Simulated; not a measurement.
**CHB (triplet): wB97M-V, B2PLYP over vertical spin and charge gaps, def2-QZVPP**

How well do these functionals follow the top wave-function level for CHB (triplet) over vertical spin and charge gaps?

The runs use an electronic-structure code, Gaussian basis; def2-QZVPP, all electrons in the functionals, frozen cores in the correlation of double hybrids and RPA.

The runs, in order: wB97M-V, B2PLYP, at charge 0, triplet; charge 0, singlet; charge 0, quintet; charge 1, doublet; charge 1, quartet.

2 further runs of the same task are left out: 2 set aside as unsound or not needed.

### 1 What is computed

The geometry is a PBE0/def2-TZVP stationary point (not a proven minimum).

3 atoms, charge 0, spin multiplicity 3.

Atoms are counted from 1 here; the program's logs count them from 0.

Bond lengths: B1–C2 1.353 Å, C2–H3 1.071 Å. Angles: B1–C2–H3 180.0°.

No dispersion term is added; wB97M-V holds VV10 nonlocal correlation.

The geometry shown and the zero of energy belong to the point charge 0, triplet. The yardstick, UCCSD(T), and other wave-function levels (R restricted, U unrestricted, valence and pair active spaces) come from earlier runs.

### 2 wB97M-V, charge 0, triplet

The input, in.yaml:

```yaml
crystal:
  periodic: [false, false, false]
  atoms:
    - {symbol: B, position_ang: [0.000000, 0.000000, 1.259200]}
    - {symbol: C, position_ang: [0.000000, 0.000000, -0.094199]}
    - {symbol: H, position_ang: [0.000000, 0.000000, -1.165001]}
basis:
  gaussian: {orbitals: "def2-QZVPP.json"}
magnetization: {spin_polarized: true, initial_magnetization: 2}
hamiltonian: {xc: {name: wB97M-V}}
output: {orbitals: {seedname: orbitals}}
```

Run with:

```bash
> dft run in.yaml --threads 1 --pin off --events-out ev --progress --plain --max-ram 2393MiB
```

Output:

```text
Functional definition: wB97M-V
  name "wB97M-V"
  cite "Mardirossian & Head-Gordon, J. Chem. Phys. 144, 214110 (2016) doi:10.1063/1.4952647"
  cite "Becke, J. Chem. Phys. 107, 8554 (1997) doi:10.1063/1.475007"
  cite "Vydrov & Van Voorhis, J. Chem. Phys. 133, 244103 (2010) doi:10.1063/1.3521275"
  # Of w^i u^j: cxij and so on, Table III.
  parameter omega = 0.3/bohr
  parameter cx = 0.15
  parameter cx01 = 1.007
  parameter cx10 = 0.259
  parameter css00 = 0.443
  parameter css04 = -1.437
  parameter css10 = -4.535
  parameter css20 = -3.390
  parameter css43 = 4.278
  parameter cos00 = 1.000
  parameter cos10 = 1.358
  parameter cos20 = 2.924
  parameter cos21 = -8.812
  parameter cos60 = -1.390
  parameter cos61 = 9.142
  parameter b = 6.0
  parameter c = 0.01
  gx(w, u) = 1 - cx + cx01*u + cx10*w
  gss(w, u) = css00 + css04*u^4 + css10*w + css20*w^2 + css43*w^4*u^3
  gos(w, u) = cos00 + cos10*w + (cos20 + cos21*u)*w^2 + (cos60 + cos61*u)*w^6
  exchange = spin_sum(e_x_unif_sr(omega)*gx(b97_w, b97_u_x)) + cx*exact_x_sr(omega) + exact_x_lr(omega)
  correlation = spin_sum(e_c_pw_mod_same_spin*gss(b97_w, b97_u_same))
      + integral(e_c_pw_mod_opposite_spin*gos(b97_w_opposite, b97_u_opposite)) + vv10(b, c)
426 factors; their error is unknown
127 factors; integrals over basis functions are off by at most 3.4e-5 eV
mean field evaluation 1: about -1720.1767 eV, gradient 2.4e1 eV
mean field evaluation 2: about -1720.7382 eV, gradient 2.2e1 eV
mean field evaluation 4: about -1723.2611 eV, gradient 9.2e-1 eV
mean field evaluation 8: about -1723.2803 eV, gradient 6.0e-2 eV
mean field evaluation 16: about -1723.2793 eV, gradient 2.3e-4 eV
mean field -1723.27932339 eV, -63.3293470538 hartree, gradient 5.0e-5 eV, S^2 2.006506; 1 other end points of the search recorded, 0 dependent functions left out
reference -1723.27936279 eV, -63.3293485016 hartree; 7, 5 occupied and 137, 139 virtual orbitals, 426 factors
Total energy: -1723.27936279 eV, -63.3293485016 hartree
```

Wall time 7 s (1 thread of Arm Neoverse V2, shared host).

From the report: ⟨S²⟩ of the determinant 2.007 (pure triplet: 2.00).

### 3 wB97M-V, charge 0, singlet

in.yaml: that of step 2 with these lines changed.

```diff
@@ -8,3 +8,3 @@
   gaussian: {orbitals: "def2-QZVPP.json"}
-magnetization: {spin_polarized: true, initial_magnetization: 2}
+magnetization: {spin_polarized: true, initial_magnetization: 0}
 hamiltonian: {xc: {name: wB97M-V}}
```

The command is unchanged.

Output:

```text
Functional definition: wB97M-V
  name "wB97M-V"
  cite "Mardirossian & Head-Gordon, J. Chem. Phys. 144, 214110 (2016) doi:10.1063/1.4952647"
  cite "Becke, J. Chem. Phys. 107, 8554 (1997) doi:10.1063/1.475007"
  cite "Vydrov & Van Voorhis, J. Chem. Phys. 133, 244103 (2010) doi:10.1063/1.3521275"
  # Of w^i u^j: cxij and so on, Table III.
  parameter omega = 0.3/bohr
  parameter cx = 0.15
  parameter cx01 = 1.007
  parameter cx10 = 0.259
  parameter css00 = 0.443
  parameter css04 = -1.437
  parameter css10 = -4.535
  parameter css20 = -3.390
  parameter css43 = 4.278
  parameter cos00 = 1.000
  parameter cos10 = 1.358
  parameter cos20 = 2.924
  parameter cos21 = -8.812
  parameter cos60 = -1.390
  parameter cos61 = 9.142
  parameter b = 6.0
  parameter c = 0.01
  gx(w, u) = 1 - cx + cx01*u + cx10*w
  gss(w, u) = css00 + css04*u^4 + css10*w + css20*w^2 + css43*w^4*u^3
  gos(w, u) = cos00 + cos10*w + (cos20 + cos21*u)*w^2 + (cos60 + cos61*u)*w^6
  exchange = spin_sum(e_x_unif_sr(omega)*gx(b97_w, b97_u_x)) + cx*exact_x_sr(omega) + exact_x_lr(omega)
  correlation = spin_sum(e_c_pw_mod_same_spin*gss(b97_w, b97_u_same))
      + integral(e_c_pw_mod_opposite_spin*gos(b97_w_opposite, b97_u_opposite)) + vv10(b, c)
426 factors; their error is unknown
127 factors; integrals over basis functions are off by at most 3.4e-5 eV
mean field evaluation 1: about -1713.2812 eV, gradient 3.9e1 eV
mean field evaluation 2: about -1700.5509 eV, gradient 5.9e1 eV
mean field evaluation 4: about -1721.3446 eV, gradient 1.7e0 eV
mean field evaluation 8: about -1721.3888 eV, gradient 8.3e-2 eV
mean field evaluation 16: about -1721.5474 eV, gradient 1.5e0 eV
mean field evaluation 32: about -1723.0420 eV, gradient 9.1e-4 eV
mean field evaluation 64: about -1721.1575 eV, gradient 3.7e0 eV
mean field -1723.04199493 eV, -63.3206253939 hartree, gradient 2.0e-5 eV, S^2 1.020604; 8 other end points of the search recorded, 0 dependent functions left out
reference -1723.04203444 eV, -63.3206268459 hartree; 6, 6 occupied and 138, 138 virtual orbitals, 426 factors
Total energy: -1723.04203444 eV, -63.3206268459 hartree
```

Wall time 23 s (1 thread of Arm Neoverse V2, shared host); peak memory 0.26 GiB.

From the report: ⟨S²⟩ of the determinant 1.021 (pure singlet: 0.00). The determinant is far from a pure spin state, so its energy mixes those of several spin states (harmless only where they are near-degenerate, as at dissociation).

From charge 0, triplet: +22.9 kJ/mol.

### 4 wB97M-V, charge 0, quintet

in.yaml: that of step 3 with these lines changed.

```diff
@@ -8,3 +8,3 @@
   gaussian: {orbitals: "def2-QZVPP.json"}
-magnetization: {spin_polarized: true, initial_magnetization: 0}
+magnetization: {spin_polarized: true, initial_magnetization: 4}
 hamiltonian: {xc: {name: wB97M-V}}
```

The command is unchanged.

Output:

```text
Functional definition: wB97M-V
  name "wB97M-V"
  cite "Mardirossian & Head-Gordon, J. Chem. Phys. 144, 214110 (2016) doi:10.1063/1.4952647"
  cite "Becke, J. Chem. Phys. 107, 8554 (1997) doi:10.1063/1.475007"
  cite "Vydrov & Van Voorhis, J. Chem. Phys. 133, 244103 (2010) doi:10.1063/1.3521275"
  # Of w^i u^j: cxij and so on, Table III.
  parameter omega = 0.3/bohr
  parameter cx = 0.15
  parameter cx01 = 1.007
  parameter cx10 = 0.259
  parameter css00 = 0.443
  parameter css04 = -1.437
  parameter css10 = -4.535
  parameter css20 = -3.390
  parameter css43 = 4.278
  parameter cos00 = 1.000
  parameter cos10 = 1.358
  parameter cos20 = 2.924
  parameter cos21 = -8.812
  parameter cos60 = -1.390
  parameter cos61 = 9.142
  parameter b = 6.0
  parameter c = 0.01
  gx(w, u) = 1 - cx + cx01*u + cx10*w
  gss(w, u) = css00 + css04*u^4 + css10*w + css20*w^2 + css43*w^4*u^3
  gos(w, u) = cos00 + cos10*w + (cos20 + cos21*u)*w^2 + (cos60 + cos61*u)*w^6
  exchange = spin_sum(e_x_unif_sr(omega)*gx(b97_w, b97_u_x)) + cx*exact_x_sr(omega) + exact_x_lr(omega)
  correlation = spin_sum(e_c_pw_mod_same_spin*gss(b97_w, b97_u_same))
      + integral(e_c_pw_mod_opposite_spin*gos(b97_w_opposite, b97_u_opposite)) + vv10(b, c)
426 factors; their error is unknown
127 factors; integrals over basis functions are off by at most 3.4e-5 eV
mean field evaluation 1: about -1717.7888 eV, gradient 1.6e1 eV
mean field evaluation 2: about -1718.8009 eV, gradient 7.6e0 eV
mean field evaluation 4: about -1719.1167 eV, gradient 4.2e-1 eV
mean field evaluation 8: about -1719.1177 eV, gradient 1.7e-1 eV
mean field evaluation 16: about -1719.1179 eV, gradient 2.6e-5 eV
mean field -1719.11785910 eV, -63.1764160621 hartree, gradient 2.6e-5 eV, S^2 6.003967; 0 other end points of the search recorded, 0 dependent functions left out
reference -1719.11789677 eV, -63.1764174462 hartree; 8, 4 occupied and 136, 140 virtual orbitals, 426 factors
Total energy: -1719.11789677 eV, -63.1764174462 hartree
```

Run time: 6 s. Hardware: 1 thread of Arm Neoverse V2, shared host.

From the report: ⟨S²⟩ of the determinant 6.004 (pure quintet: 6.00).

From charge 0, triplet: +401.5 kJ/mol.

### 5 wB97M-V, charge 1, doublet

in.yaml: that of step 4 with these lines changed.

```diff
@@ -8,3 +8,4 @@
   gaussian: {orbitals: "def2-QZVPP.json"}
-magnetization: {spin_polarized: true, initial_magnetization: 4}
+total_charge: 1
+magnetization: {spin_polarized: true, initial_magnetization: 1}
 hamiltonian: {xc: {name: wB97M-V}}
```

Launched as before.

Output:

```text
Functional definition: wB97M-V
  name "wB97M-V"
  cite "Mardirossian & Head-Gordon, J. Chem. Phys. 144, 214110 (2016) doi:10.1063/1.4952647"
  cite "Becke, J. Chem. Phys. 107, 8554 (1997) doi:10.1063/1.475007"
  cite "Vydrov & Van Voorhis, J. Chem. Phys. 133, 244103 (2010) doi:10.1063/1.3521275"
  # Of w^i u^j: cxij and so on, Table III.
  parameter omega = 0.3/bohr
  parameter cx = 0.15
  parameter cx01 = 1.007
  parameter cx10 = 0.259
  parameter css00 = 0.443
  parameter css04 = -1.437
  parameter css10 = -4.535
  parameter css20 = -3.390
  parameter css43 = 4.278
  parameter cos00 = 1.000
  parameter cos10 = 1.358
  parameter cos20 = 2.924
  parameter cos21 = -8.812
  parameter cos60 = -1.390
  parameter cos61 = 9.142
  parameter b = 6.0
  parameter c = 0.01
  gx(w, u) = 1 - cx + cx01*u + cx10*w
  gss(w, u) = css00 + css04*u^4 + css10*w + css20*w^2 + css43*w^4*u^3
  gos(w, u) = cos00 + cos10*w + (cos20 + cos21*u)*w^2 + (cos60 + cos61*u)*w^6
  exchange = spin_sum(e_x_unif_sr(omega)*gx(b97_w, b97_u_x)) + cx*exact_x_sr(omega) + exact_x_lr(omega)
  correlation = spin_sum(e_c_pw_mod_same_spin*gss(b97_w, b97_u_same))
      + integral(e_c_pw_mod_opposite_spin*gos(b97_w_opposite, b97_u_opposite)) + vv10(b, c)
426 factors; their error is unknown
127 factors; integrals over basis functions are off by at most 3.4e-5 eV
mean field evaluation 1: about -1701.8689 eV, gradient 4.3e1 eV
mean field evaluation 2: about -1693.5061 eV, gradient 5.6e1 eV
mean field evaluation 4: about -1711.8635 eV, gradient 1.6e0 eV
mean field evaluation 8: about -1711.9012 eV, gradient 3.0e-2 eV
mean field evaluation 16: about -1711.9001 eV, gradient 3.3e-4 eV
mean field evaluation 32: about -1712.7801 eV, gradient 6.0e0 eV
mean field evaluation 64: about -1713.2478 eV, gradient 1.2e-1 eV
mean field -1713.24781873 eV, -62.9606960573 hartree, gradient 7.7e-6 eV, S^2 1.753403; 6 other end points of the search recorded, 0 dependent functions left out
reference -1713.24785705 eV, -62.9606974656 hartree; 6, 5 occupied and 138, 139 virtual orbitals, 426 factors
Total energy: -1713.24785705 eV, -62.9606974656 hartree
```

Run time: 42 s. Hardware: 1 thread of Arm Neoverse V2, shared host; peak memory 0.32 GiB.

From the report: ⟨S²⟩ of the determinant 1.753 (pure doublet: 0.75). The determinant is far from a pure spin state, so its energy mixes those of several spin states (harmless only where they are near-degenerate, as at dissociation).

From charge 0, triplet: +967.9 kJ/mol.

### 6 wB97M-V, charge 1, quartet

in.yaml: that of step 5 with these lines changed.

```diff
@@ -9,3 +9,3 @@
 total_charge: 1
-magnetization: {spin_polarized: true, initial_magnetization: 1}
+magnetization: {spin_polarized: true, initial_magnetization: 3}
 hamiltonian: {xc: {name: wB97M-V}}
```

Launched as before.

Output:

```text
Functional definition: wB97M-V
  name "wB97M-V"
  cite "Mardirossian & Head-Gordon, J. Chem. Phys. 144, 214110 (2016) doi:10.1063/1.4952647"
  cite "Becke, J. Chem. Phys. 107, 8554 (1997) doi:10.1063/1.475007"
  cite "Vydrov & Van Voorhis, J. Chem. Phys. 133, 244103 (2010) doi:10.1063/1.3521275"
  # Of w^i u^j: cxij and so on, Table III.
  parameter omega = 0.3/bohr
  parameter cx = 0.15
  parameter cx01 = 1.007
  parameter cx10 = 0.259
  parameter css00 = 0.443
  parameter css04 = -1.437
  parameter css10 = -4.535
  parameter css20 = -3.390
  parameter css43 = 4.278
  parameter cos00 = 1.000
  parameter cos10 = 1.358
  parameter cos20 = 2.924
  parameter cos21 = -8.812
  parameter cos60 = -1.390
  parameter cos61 = 9.142
  parameter b = 6.0
  parameter c = 0.01
  gx(w, u) = 1 - cx + cx01*u + cx10*w
  gss(w, u) = css00 + css04*u^4 + css10*w + css20*w^2 + css43*w^4*u^3
  gos(w, u) = cos00 + cos10*w + (cos20 + cos21*u)*w^2 + (cos60 + cos61*u)*w^6
  exchange = spin_sum(e_x_unif_sr(omega)*gx(b97_w, b97_u_x)) + cx*exact_x_sr(omega) + exact_x_lr(omega)
  correlation = spin_sum(e_c_pw_mod_same_spin*gss(b97_w, b97_u_same))
      + integral(e_c_pw_mod_opposite_spin*gos(b97_w_opposite, b97_u_opposite)) + vv10(b, c)
426 factors; their error is unknown
127 factors; integrals over basis functions are off by at most 3.4e-5 eV
mean field evaluation 1: about -1710.1382 eV, gradient 2.7e1 eV
mean field evaluation 2: about -1712.3681 eV, gradient 1.7e1 eV
mean field evaluation 4: about -1713.7640 eV, gradient 5.0e-1 eV
mean field evaluation 8: about -1713.7680 eV, gradient 1.2e-1 eV
mean field evaluation 16: about -1713.7681 eV, gradient 2.5e-5 eV
mean field -1713.76807731 eV, -62.9798152073 hartree, gradient 2.5e-5 eV, S^2 3.752943; 0 other end points of the search recorded, 0 dependent functions left out
reference -1713.76811520 eV, -62.9798166000 hartree; 7, 4 occupied and 137, 140 virtual orbitals, 426 factors
Total energy: -1713.76811520 eV, -62.9798166000 hartree
```

Run time: 5.5 s. Hardware: 1 thread of Arm Neoverse V2, shared host.

From the report: ⟨S²⟩ of the determinant 3.753 (pure quartet: 3.75).

From charge 0, triplet: +917.7 kJ/mol.

(Continued in part 2 of 2.)
